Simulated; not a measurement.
In PBE (plane waves, PAW), Hf in the hcp (Mg type) structure (P6_3/mmc) relaxes to a = 3.205 Å, c = 5.067 Å. Hf has 12 nearest neighbours from 3.14 Å (anticuboctahedral).

Electronic character: metallic (no gap).

Measured, for comparison: V (Å³/atom) 22.30 [static lattice; 0 K; as given in K. Lejaeghere, V. Van Speybroeck, G. Van Oost et al., Critical reviews in solid state and materials sciences (2013), arXiv:1204.2733] against 22.54. The calculation is for a static lattice.

The cell was relaxed with PBE under the symmetry of its start. No spin polarisation was allowed. Axis ratios of metals converge slowly with the k-mesh, so a and c are less sure than the volume. Spin–orbit coupling is left out wherever it is not named.

Potentials: the later of the program's two PAW sets.
